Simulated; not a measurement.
# CHB (triplet): correlated methods under varied settings at distance B1–C2 = 3.955 Å

Aim: run CHB (triplet) at one geometry under a spread of methods and options, and see what each costs and gives.

The runs use an electronic-structure code, Gaussian basis; the settings change from run to run.

18 further runs of the same task are left out: 15 that didn't finish, 3 set aside as unsound or not needed.

### 1 What is computed

The geometry derives from a PBE0/def2-TZVP stationary point (not a proven minimum). One bond is set to the value named and the two fragments are kept rigid.

3 atoms, charge 0, spin multiplicity 3.

Atoms are counted from 1 here; the program's logs count them from 0.

Bond lengths: B1–H3 1.179 Å.

### 2 CASCI(4,6)/STO-3G

Input file in.yaml:

```yaml
crystal:
  periodic: [false, false, false]
  atoms:
    - {symbol: B, position_ang: [0.000000, 0.000000, 0.925429]}
    - {symbol: C, position_ang: [0.000000, 0.000000, -3.029571]}
    - {symbol: H, position_ang: [0.000000, 0.000000, 2.104141]}
basis:
  gaussian: {orbitals: STO-3G}
magnetization: {spin_polarized: false, initial_magnetization: 2}
correlation: {active_space: {window: {electrons: 4, orbitals: 6}, fixed_orbitals: true}}
accuracy: high
scf: {lower_state_search: off}
output: {forces: true}
```

Launch:

```console
> dft run in.yaml --threads 1 --pin off --events-out ev --progress --plain --max-ram 2393MiB
```

Standard output:

```text
Functional definition: HF
  name "HF"
  cite "Fock, Z. Phys. 61, 126 (1930) doi:10.1007/BF01340294"
  parent pbe
  exchange = exact_x
  correlation = 0
these checks for a lower state are left out or cut short: starts, cluster_reference, orbital_swaps, neighbouring_geometries, increment
155 factors; integrals over basis functions are off by at most 1.4e-8 eV
mean field evaluation 1: about -1685.5296 eV, gradient 6.9e0 eV
mean field evaluation 2: about -1685.5313 eV, gradient 6.8e0 eV
mean field evaluation 4: about -1685.7924 eV, gradient 3.6e-1 eV
mean field evaluation 8: about -1685.7941 eV, gradient 2.0e-7 eV
mean field -1685.79410656 eV, -61.9517907437 hartree, gradient 1.4e-8 eV, S^2 2.000000; 0 other end points of the search recorded, 0 dependent functions left out
reference -1685.79410656 eV, -61.9517907437 hartree; 7, 5 occupied and 4, 6 virtual orbitals, 155 factors
state -1686.44652811 eV, -61.9757667937 hartree
the calculation of the forces begins
Total energy: -1686.44652811 eV, -61.9757667937 hartree
Atom 0 at     0.000000     0.000000     0.925429 Å, force     0.000000     0.000000    -0.408251 eV/Å
Atom 1 at     0.000000     0.000000    -3.029571 Å, force     0.000000     0.000000     0.032709 eV/Å
Atom 2 at     0.000000     0.000000     2.104141 Å, force    -0.000000    -0.000000     0.375543 eV/Å
Dipole moment:     0.000000    -0.000000     0.133946 e Å
Checks for a lower state left out: starts, cluster_reference, orbital_swaps, neighbouring_geometries, increment
```

Run time: 0.09 s. Hardware: 1 thread of Arm Neoverse V1, shared host.

From the report: 56 determinants; active occupations 1.87, 1.00, 1.00, 0.07, 0.07, 0.00.

### 3 MRCISD+Q(relaxed)(6,6)/6-31G

Input file in.yaml:

```yaml
crystal:
  periodic: [false, false, false]
  atoms:
    - {symbol: B, position_ang: [0.000000, 0.000000, 0.925429]}
    - {symbol: C, position_ang: [0.000000, 0.000000, -3.029571]}
    - {symbol: H, position_ang: [0.000000, 0.000000, 2.104141]}
basis:
  gaussian: {orbitals: 6-31G}
magnetization: {spin_polarized: false, initial_magnetization: 2}
correlation: {method: fic_mrcisd_q_relaxed, electrons: valence, active_space: {window: {electrons: 6, orbitals: 6}, states: [{multiplicity: 3, weights: [1, 1, 1, 1]}, {multiplicity: 5, weights: [1]}]}}
```

The command is unchanged.

Standard output:

```text
Functional definition: HF
  name "HF"
  cite "Fock, Z. Phys. 61, 126 (1930) doi:10.1007/BF01340294"
  parent pbe
  exchange = exact_x
  correlation = 0
436 factors; integrals over basis functions are off by at most 1.2e-7 eV
mean field evaluation 1: about -1707.6528 eV, gradient 9.7e0 eV
mean field evaluation 2: about -1707.6508 eV, gradient 9.7e0 eV
mean field evaluation 4: about -1708.5077 eV, gradient 1.1e0 eV
mean field evaluation 8: about -1708.5266 eV, gradient 4.9e-5 eV
mean field evaluation 16: about -1708.4359 eV, gradient 1.0e-6 eV
mean field evaluation 32: about -1708.5188 eV, gradient 2.1e-1 eV
mean field -1708.52660663 eV, -62.7871947126 hartree, gradient 1.1e-6 eV, S^2 2.000000; 7 other end points of the search recorded, 0 dependent functions left out
reference -1708.52660663 eV, -62.7871947126 hartree; 7, 5 occupied and 13, 15 virtual orbitals, 436 factors
state -1709.35126221 eV, -62.8175002462 hartree
state -1709.27449767 eV, -62.8146792016 hartree
state -1709.27076729 eV, -62.8145421126 hartree
state -1708.69487610 eV, -62.7933785015 hartree
contracted CI cycle   1: correlation 0.00000000 eV, 0.0000000000 hartree, residual 8.74e0 eV
contracted CI cycle   2: correlation -1.66971571 eV, -0.0613609204 hartree, residual 1.69e0 eV
contracted CI cycle   3: correlation -1.76766276 eV, -0.0649604083 hartree, residual 8.27e-1 eV
contracted CI cycle   4: correlation -1.79092322 eV, -0.0658152144 hartree, residual 4.72e-1 eV
contracted CI cycle   5: correlation -1.79912888 eV, -0.0661167669 hartree, residual 2.55e-1 eV
contracted CI cycle   6: correlation -1.80142292 eV, -0.0662010713 hartree, residual 1.30e-1 eV
contracted CI cycle   7: correlation -1.80196634 eV, -0.0662210416 hartree, residual 5.42e-2 eV
contracted CI cycle   8: correlation -1.80203839 eV, -0.0662236892 hartree, residual 1.80e-2 eV
contracted CI cycle   9: correlation -1.80204499 eV, -0.0662239318 hartree, residual 6.52e-3 eV
contracted CI cycle  10: correlation -1.80204605 eV, -0.0662239710 hartree, residual 1.95e-3 eV
contracted CI cycle  11: correlation -1.80204614 eV, -0.0662239740 hartree, residual 8.00e-4 eV
state -1709.35126221 eV, -62.8175002462 hartree; corrected -1711.26622928 eV, -62.8878739880 hartree
contracted CI cycle   1: correlation -0.00000000 eV, -0.0000000000 hartree, residual 8.73e0 eV
contracted CI cycle   2: correlation -1.67151291 eV, -0.0614269665 hartree, residual 1.69e0 eV
contracted CI cycle   3: correlation -1.77225972 eV, -0.0651293436 hartree, residual 8.12e-1 eV
contracted CI cycle   4: correlation -1.79512340 eV, -0.0659695684 hartree, residual 4.63e-1 eV
contracted CI cycle   5: correlation -1.80319638 eV, -0.0662662445 hartree, residual 2.64e-1 eV
contracted CI cycle   6: correlation -1.80553710 eV, -0.0663522648 hartree, residual 1.37e-1 eV
contracted CI cycle   7: correlation -1.80615300 eV, -0.0663748985 hartree, residual 5.72e-2 eV
contracted CI cycle   8: correlation -1.80623713 eV, -0.0663779903 hartree, residual 1.74e-2 eV
contracted CI cycle   9: correlation -1.80624422 eV, -0.0663782507 hartree, residual 6.57e-3 eV
contracted CI cycle  10: correlation -1.80624544 eV, -0.0663782958 hartree, residual 1.99e-3 eV
contracted CI cycle  11: correlation -1.80624554 eV, -0.0663782992 hartree, residual 7.83e-4 eV
state -1709.27449767 eV, -62.8146792016 hartree; corrected -1711.19660405 eV, -62.8853153080 hartree
contracted CI cycle   1: correlation 0.00000000 eV, 0.0000000000 hartree, residual 8.74e0 eV
contracted CI cycle   2: correlation -1.67443739 eV, -0.0615344391 hartree, residual 1.69e0 eV
contracted CI cycle   3: correlation -1.77553054 eV, -0.0652495438 hartree, residual 8.11e-1 eV
contracted CI cycle   4: correlation -1.79838489 eV, -0.0660894255 hartree, residual 4.66e-1 eV
contracted CI cycle   5: correlation -1.80644392 eV, -0.0663855895 hartree, residual 2.68e-1 eV
contracted CI cycle   6: correlation -1.80884086 eV, -0.0664736757 hartree, residual 1.41e-1 eV
contracted CI cycle   7: correlation -1.80948519 eV, -0.0664973544 hartree, residual 5.82e-2 eV
contracted CI cycle   8: correlation -1.80957111 eV, -0.0665005116 hartree, residual 1.90e-2 eV
contracted CI cycle   9: correlation -1.80957929 eV, -0.0665008123 hartree, residual 6.86e-3 eV
contracted CI cycle  10: correlation -1.80958061 eV, -0.0665008607 hartree, residual 2.00e-3 eV
contracted CI cycle  11: correlation -1.80958070 eV, -0.0665008641 hartree, residual 7.79e-4 eV
state -1709.27076729 eV, -62.8145421126 hartree; corrected -1711.19668708 eV, -62.8853183594 hartree
contracted CI cycle   1: correlation 0.00000000 eV, 0.0000000000 hartree, residual 8.30e0 eV
contracted CI cycle   2: correlation -1.45194497 eV, -0.0533579935 hartree, residual 1.25e0 eV
contracted CI cycle   3: correlation -1.49352037 eV, -0.0548858611 hartree, residual 3.68e-1 eV
contracted CI cycle   4: correlation -1.49784299 eV, -0.0550447146 hartree, residual 1.74e-1 eV
contracted CI cycle   5: correlation -1.49878733 eV, -0.0550794183 hartree, residual 7.26e-2 eV
contracted CI cycle   6: correlation -1.49895813 eV, -0.0550856951 hartree, residual 2.59e-2 eV
contracted CI cycle   7: correlation -1.49897784 eV, -0.0550864196 hartree, residual 9.36e-3 eV
contracted CI cycle   8: correlation -1.49898095 eV, -0.0550865338 hartree, residual 4.65e-3 eV
contracted CI cycle   9: correlation -1.49898277 eV, -0.0550866007 hartree, residual 6.01e-3 eV
contracted CI cycle  10: correlation -1.49898989 eV, -0.0550868625 hartree, residual 1.53e-2 eV
contracted CI cycle  11: correlation -1.49902828 eV, -0.0550882733 hartree, residual 3.35e-2 eV
contracted CI cycle  12: correlation -1.49936397 eV, -0.0551006096 hartree, residual 1.37e-1 eV
contracted CI cycle  13: correlation -1.49885832 eV, -0.0550820272 hartree, residual 4.70e-2 eV
contracted CI cycle  14: correlation -1.49892615 eV, -0.0550845199 hartree, residual 1.59e-2 eV
contracted CI cycle  15: correlation -1.49893372 eV, -0.0550847984 hartree, residual 6.43e-3 eV
contracted CI cycle  16: correlation -1.49893521 eV, -0.0550848529 hartree, residual 2.59e-3 eV
contracted CI cycle  17: correlation -1.49893547 eV, -0.0550848624 hartree, residual 1.54e-3 eV
contracted CI cycle  18: correlation -1.49893556 eV, -0.0550848659 hartree, residual 1.14e-3 eV
state -1708.69487610 eV, -62.7933785015 hartree; corrected -1710.25727605 eV, -62.8507956409 hartree
state -1708.68373080 eV, -62.7929689196 hartree
contracted CI cycle   1: correlation 0.00000000 eV, 0.0000000000 hartree, residual 8.29e0 eV
contracted CI cycle   2: correlation -1.45531895 eV, -0.0534819849 hartree, residual 1.25e0 eV
contracted CI cycle   3: correlation -1.49619584 eV, -0.0549841830 hartree, residual 3.70e-1 eV
contracted CI cycle   4: correlation -1.50068967 eV, -0.0551493282 hartree, residual 1.83e-1 eV
contracted CI cycle   5: correlation -1.50179032 eV, -0.0551897762 hartree, residual 7.14e-2 eV
contracted CI cycle   6: correlation -1.50194119 eV, -0.0551953206 hartree, residual 2.87e-2 eV
contracted CI cycle   7: correlation -1.50196729 eV, -0.0551962797 hartree, residual 1.04e-2 eV
contracted CI cycle   8: correlation -1.50197009 eV, -0.0551963827 hartree, residual 4.48e-3 eV
contracted CI cycle   9: correlation -1.50197067 eV, -0.0551964041 hartree, residual 1.24e-3 eV
state -1708.68373080 eV, -62.7929689196 hartree; corrected -1710.25002986 eV, -62.8505293482 hartree
state -1709.29233783 eV, -62.8153348151 hartree
state -1708.39554604 eV, -62.7823783247 hartree
state -1708.38745480 eV, -62.7820809773 hartree
state -1706.77243470 eV, -62.7227300834 hartree
contracted CI cycle   1: correlation -0.00000000 eV, -0.0000000000 hartree, residual 8.98e0 eV
contracted CI cycle   2: correlation -1.80404492 eV, -0.0662974279 hartree, residual 1.56e0 eV
contracted CI cycle   3: correlation -1.86446378 eV, -0.0685177800 hartree, residual 4.14e-1 eV
contracted CI cycle   4: correlation -1.86859950 eV, -0.0686697652 hartree, residual 1.24e-1 eV
contracted CI cycle   5: correlation -1.86898309 eV, -0.0686838618 hartree, residual 3.73e-2 eV
contracted CI cycle   6: correlation -1.86902231 eV, -0.0686853028 hartree, residual 1.40e-2 eV
contracted CI cycle   7: correlation -1.86902909 eV, -0.0686855522 hartree, residual 6.47e-3 eV
contracted CI cycle   8: correlation -1.86903066 eV, -0.0686856100 hartree, residual 3.28e-3 eV
contracted CI cycle   9: correlation -1.86903111 eV, -0.0686856265 hartree, residual 1.92e-3 eV
contracted CI cycle  10: correlation -1.86903125 eV, -0.0686856317 hartree, residual 9.11e-4 eV
state -1709.29233783 eV, -62.8153348151 hartree; corrected -1711.26253240 eV, -62.8877381302 hartree
contracted CI cycle   1: correlation 0.00000000 eV, 0.0000000000 hartree, residual 8.76e0 eV
contracted CI cycle   2: correlation -1.71194836 eV, -0.0629129416 hartree, residual 1.48e0 eV
contracted CI cycle   3: correlation -1.76440280 eV, -0.0648406071 hartree, residual 3.62e-1 eV
contracted CI cycle   4: correlation -1.76797311 eV, -0.0649718135 hartree, residual 9.34e-2 eV
contracted CI cycle   5: correlation -1.76817840 eV, -0.0649793578 hartree, residual 2.29e-2 eV
contracted CI cycle   6: correlation -1.76818988 eV, -0.0649797796 hartree, residual 7.71e-3 eV
contracted CI cycle   7: correlation -1.76819162 eV, -0.0649798434 hartree, residual 2.25e-3 eV
contracted CI cycle   8: correlation -1.76819184 eV, -0.0649798515 hartree, residual 1.29e-3 eV
state -1708.39554604 eV, -62.7823783247 hartree; corrected -1710.25097058 eV, -62.8505639190 hartree
contracted CI cycle   1: correlation 0.00000000 eV, 0.0000000000 hartree, residual 8.76e0 eV
contracted CI cycle   2: correlation -1.71832277 eV, -0.0631471971 hartree, residual 1.49e0 eV
contracted CI cycle   3: correlation -1.77143977 eV, -0.0650992107 hartree, residual 3.71e-1 eV
contracted CI cycle   4: correlation -1.77517472 eV, -0.0652364678 hartree, residual 9.42e-2 eV
contracted CI cycle   5: correlation -1.77538297 eV, -0.0652441208 hartree, residual 2.36e-2 eV
contracted CI cycle   6: correlation -1.77539508 eV, -0.0652445657 hartree, residual 7.75e-3 eV
contracted CI cycle   7: correlation -1.77539683 eV, -0.0652446300 hartree, residual 2.22e-3 eV
contracted CI cycle   8: correlation -1.77539704 eV, -0.0652446379 hartree, residual 1.27e-3 eV
state -1708.38745480 eV, -62.7820809773 hartree; corrected -1710.25123911 eV, -62.8505737875 hartree
contracted CI cycle   1: correlation 0.00000000 eV, 0.0000000000 hartree, residual 8.87e0 eV
contracted CI cycle   2: correlation -1.75005137 eV, -0.0643132016 hartree, residual 1.65e0 eV
contracted CI cycle   3: correlation -1.81322750 eV, -0.0666348817 hartree, residual 3.54e-1 eV
contracted CI cycle   4: correlation -1.81662536 eV, -0.0667597506 hartree, residual 1.03e-1 eV
contracted CI cycle   5: correlation -1.81688716 eV, -0.0667693717 hartree, residual 2.66e-2 eV
contracted CI cycle   6: correlation -1.81690439 eV, -0.0667700047 hartree, residual 9.89e-3 eV
contracted CI cycle   7: correlation -1.81690790 eV, -0.0667701339 hartree, residual 5.02e-3 eV
contracted CI cycle   8: correlation -1.81690981 eV, -0.0667702038 hartree, residual 5.02e-3 eV
contracted CI cycle   9: correlation -1.81691139 eV, -0.0667702621 hartree, residual 5.06e-3 eV
contracted CI cycle  10: correlation -1.81691343 eV, -0.0667703371 hartree, residual 5.41e-3 eV
contracted CI cycle  11: correlation -1.81691725 eV, -0.0667704774 hartree, residual 9.29e-3 eV
contracted CI cycle  12: correlation -1.81693046 eV, -0.0667709628 hartree, residual 1.96e-2 eV
contracted CI cycle  13: correlation -1.81687105 eV, -0.0667687794 hartree, residual 4.44e-2 eV
contracted CI cycle  14: correlation -1.81690706 eV, -0.0667701030 hartree, residual 1.03e-2 eV
contracted CI cycle  15: correlation -1.81691075 eV, -0.0667702384 hartree, residual 5.63e-3 eV
contracted CI cycle  16: correlation -1.81691216 eV, -0.0667702902 hartree, residual 2.95e-3 eV
contracted CI cycle  17: correlation -1.81691261 eV, -0.0667703068 hartree, residual 1.72e-3 eV
contracted CI cycle  18: correlation -1.81691277 eV, -0.0667703126 hartree, residual 1.24e-3 eV
contracted CI cycle   1: correlation -0.00000000 eV, -0.0000000000 hartree, residual 8.87e0 eV
contracted CI cycle   2: correlation -1.75005135 eV, -0.0643132007 hartree, residual 1.65e0 eV
contracted CI cycle   3: correlation -1.81397119 eV, -0.0666622118 hartree, residual 3.30e-1 eV
contracted CI cycle   4: correlation -1.81670829 eV, -0.0667627984 hartree, residual 8.80e-2 eV
contracted CI cycle   5: correlation -1.81688450 eV, -0.0667692738 hartree, residual 2.94e-2 eV
contracted CI cycle   6: correlation -1.81690634 eV, -0.0667700764 hartree, residual 9.16e-3 eV
contracted CI cycle   7: correlation -1.81690980 eV, -0.0667702035 hartree, residual 5.82e-3 eV
contracted CI cycle   8: correlation -1.81691205 eV, -0.0667702863 hartree, residual 6.29e-3 eV
contracted CI cycle   9: correlation -1.81691458 eV, -0.0667703793 hartree, residual 5.66e-3 eV
contracted CI cycle  10: correlation -1.81691720 eV, -0.0667704756 hartree, residual 6.20e-3 eV
contracted CI cycle  11: correlation -1.81692046 eV, -0.0667705954 hartree, residual 8.44e-3 eV
contracted CI cycle  12: correlation -1.81693286 eV, -0.0667710512 hartree, residual 1.66e-2 eV
contracted CI cycle  13: correlation -1.81682992 eV, -0.0667672681 hartree, residual 9.26e-2 eV
contracted CI cycle  14: correlation -1.81690837 eV, -0.0667701511 hartree, residual 1.23e-2 eV
contracted CI cycle  15: correlation -1.81691406 eV, -0.0667703603 hartree, residual 6.29e-3 eV
contracted CI cycle  16: correlation -1.81691570 eV, -0.0667704203 hartree, residual 3.85e-3 eV
contracted CI cycle  17: correlation -1.81691629 eV, -0.0667704423 hartree, residual 1.88e-3 eV
contracted CI cycle  18: correlation -1.81691643 eV, -0.0667704471 hartree, residual 8.59e-4 eV
contracted CI cycle   1: correlation -0.00000000 eV, -0.0000000000 hartree, residual 8.87e0 eV
contracted CI cycle   2: correlation -1.75005128 eV, -0.0643131984 hartree, residual 1.65e0 eV
contracted CI cycle   3: correlation -1.81359113 eV, -0.0666482449 hartree, residual 3.42e-1 eV
contracted CI cycle   4: correlation -1.81665238 eV, -0.0667607435 hartree, residual 9.75e-2 eV
contracted CI cycle   5: correlation -1.81688508 eV, -0.0667692951 hartree, residual 2.83e-2 eV
contracted CI cycle   6: correlation -1.81690519 eV, -0.0667700341 hartree, residual 9.72e-3 eV
contracted CI cycle   7: correlation -1.81690862 eV, -0.0667701603 hartree, residual 5.44e-3 eV
contracted CI cycle   8: correlation -1.81691080 eV, -0.0667702404 hartree, residual 5.63e-3 eV
contracted CI cycle   9: correlation -1.81691300 eV, -0.0667703214 hartree, residual 5.53e-3 eV
contracted CI cycle  10: correlation -1.81691520 eV, -0.0667704021 hartree, residual 5.85e-3 eV
contracted CI cycle  11: correlation -1.81691915 eV, -0.0667705474 hartree, residual 9.23e-3 eV
contracted CI cycle  12: correlation -1.81693444 eV, -0.0667711090 hartree, residual 2.06e-2 eV
contracted CI cycle  13: correlation -1.81685520 eV, -0.0667681971 hartree, residual 6.01e-2 eV
contracted CI cycle  14: correlation -1.81690786 eV, -0.0667701322 hartree, residual 1.10e-2 eV
contracted CI cycle  15: correlation -1.81691217 eV, -0.0667702908 hartree, residual 6.04e-3 eV
contracted CI cycle  16: correlation -1.81691375 eV, -0.0667703489 hartree, residual 3.55e-3 eV
contracted CI cycle  17: correlation -1.81691434 eV, -0.0667703704 hartree, residual 2.01e-3 eV
contracted CI cycle  18: correlation -1.81691451 eV, -0.0667703768 hartree, residual 1.03e-3 eV
contracted CI cycle   1: correlation 0.00000000 eV, 0.0000000000 hartree, residual 8.87e0 eV
contracted CI cycle   2: correlation -1.75005128 eV, -0.0643131984 hartree, residual 1.65e0 eV
contracted CI cycle   3: correlation -1.81359115 eV, -0.0666482454 hartree, residual 3.42e-1 eV
contracted CI cycle   4: correlation -1.81665238 eV, -0.0667607435 hartree, residual 9.75e-2 eV
contracted CI cycle   5: correlation -1.81688508 eV, -0.0667692951 hartree, residual 2.83e-2 eV
contracted CI cycle   6: correlation -1.81690519 eV, -0.0667700341 hartree, residual 9.72e-3 eV
contracted CI cycle   7: correlation -1.81690862 eV, -0.0667701603 hartree, residual 5.44e-3 eV
contracted CI cycle   8: correlation -1.81691080 eV, -0.0667702404 hartree, residual 5.63e-3 eV
contracted CI cycle   9: correlation -1.81691300 eV, -0.0667703214 hartree, residual 5.53e-3 eV
contracted CI cycle  10: correlation -1.81691520 eV, -0.0667704021 hartree, residual 5.85e-3 eV
contracted CI cycle  11: correlation -1.81691915 eV, -0.0667705474 hartree, residual 9.23e-3 eV
contracted CI cycle  12: correlation -1.81693444 eV, -0.0667711090 hartree, residual 2.06e-2 eV
contracted CI cycle  13: correlation -1.81685521 eV, -0.0667681974 hartree, residual 6.00e-2 eV
contracted CI cycle  14: correlation -1.81690786 eV, -0.0667701322 hartree, residual 1.10e-2 eV
contracted CI cycle  15: correlation -1.81691217 eV, -0.0667702908 hartree, residual 6.04e-3 eV
contracted CI cycle  16: correlation -1.81691375 eV, -0.0667703489 hartree, residual 3.55e-3 eV
contracted CI cycle  17: correlation -1.81691434 eV, -0.0667703704 hartree, residual 2.01e-3 eV
contracted CI cycle  18: correlation -1.81691451 eV, -0.0667703768 hartree, residual 1.03e-3 eV
state -1706.77243470 eV, -62.7227300834 hartree; corrected -1708.68161291 eV, -62.7928910884 hartree
state -1708.39830657 eV, -62.7824797726 hartree
contracted CI cycle   1: correlation 0.00000000 eV, 0.0000000000 hartree, residual 8.76e0 eV
contracted CI cycle   2: correlation -1.71217994 eV, -0.0629214522 hartree, residual 1.48e0 eV
contracted CI cycle   3: correlation -1.76381304 eV, -0.0648189337 hartree, residual 3.77e-1 eV
contracted CI cycle   4: correlation -1.76784202 eV, -0.0649669961 hartree, residual 1.11e-1 eV
contracted CI cycle   5: correlation -1.76816179 eV, -0.0649787473 hartree, residual 2.24e-2 eV
contracted CI cycle   6: correlation -1.76817545 eV, -0.0649792493 hartree, residual 6.96e-3 eV
contracted CI cycle   7: correlation -1.76817731 eV, -0.0649793176 hartree, residual 3.89e-3 eV
contracted CI cycle   8: correlation -1.76817808 eV, -0.0649793460 hartree, residual 2.53e-3 eV
contracted CI cycle   9: correlation -1.76817837 eV, -0.0649793565 hartree, residual 1.09e-3 eV
state -1708.39830657 eV, -62.7824797726 hartree; corrected -1710.25379166 eV, -62.8506675919 hartree
state -1709.35126221 eV, -62.8175002462 hartree; corrected -1711.26622928 eV, -62.8878739880 hartree
state -1709.27449767 eV, -62.8146792016 hartree; corrected -1711.19660405 eV, -62.8853153080 hartree
state -1709.27076729 eV, -62.8145421126 hartree; corrected -1711.19668708 eV, -62.8853183594 hartree
state -1708.69487610 eV, -62.7933785015 hartree; corrected -1710.25727605 eV, -62.8507956409 hartree
state -1708.68373080 eV, -62.7929689196 hartree; corrected -1710.25002986 eV, -62.8505293482 hartree
2 active orbitals were swapped for others, from the solution at -1708.24917357 eV, -62.7769992357 hartree to that at -1709.05478900 eV, -62.8066050567 hartree; typed "places" are swapped only where nearly empty or full, and so, without "given_window_search", are "orbital_numbers", "shells" and a window whose orbitals a file names under [Active]
Total energy: -1710.83336526 eV, -62.8719665289 hartree
```

It took 8 s on 1 thread of Arm Neoverse V1, shared host.

From the report: 200 determinants; active occupations (of the averaged states) 1.96, 1.54, 0.81, 0.62, 0.62, 0.46.

(Continued in part 2 of 2.)
